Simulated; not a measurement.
Data sheet: HfRh (DFT)

HfRh:
Space group Pm-3m (No. 221); a = 3.274 Å, b = 3.274 Å, c = 3.274 Å, α = 90.00°, β = 90.00°, γ = 90.00°

| atom | site | symmetry | x | y | z |
|---|---|---|---|---|---|
| Hf | 1a | m-3m | 0.0000 | 0.0000 | 0.0000 |
| Rh | 1b | m-3m | 0.5000 | 0.5000 | 0.5000 |

Space group Pm-3m (No. 221), CsCl type; conventional cell a = b = c = 3.274 Å, α = β = γ = 90.00°.

Method: PBE (plane waves, PAW). The cell and atoms are relaxed at this level. Other levels are named where they apply.

**Cell and energy**

```json
{
  "volume_per_atom": "17.55 Å³",
  "density": "13.32 g/cm³",
  "Formation energy from the elements (no fitted shifts)": "-79 kJ/mol of atoms"
}
```

**Electronic structure**

```json
{
 "electronic_character": "metallic (no gap)",
 "Density of states at the Fermi level": "0.98 states/eV per atom (mean over ±0.08 eV)"
}
```

Measured values beside these (the calculation is for a static lattice, so differences also hold thermal and zero-point effects unless the basis says static lattice):

| quantity | measured | PBE | basis and source |
|---|---|---|---|
| ΔH_f (eV/atom) | -0.99 | -0.82 | room temperature; 298 K; as given in Amanda Wang, Ryan Kingsbury, Matthew McDermott et al., Scientific Reports (2021), doi:10.1038/s41598-021-94550-5 |

The workflow started from a Materials Project entry (that database holds measured and hypothetical structures alike); the Crystallography Open Database files this formula in space group No. 221, but the cells were not matched. Whether it is the stable phase at ambient conditions was not checked. The cell was relaxed with PBE under the symmetry of its start; whether a distortion lowers the energy is not shown. The run is not spin-polarised. The references are the lowest solids computed at this level, not always the standard phases. Spin–orbit coupling is left out wherever it is not named.

Potentials: the later of the program's two PAW sets.
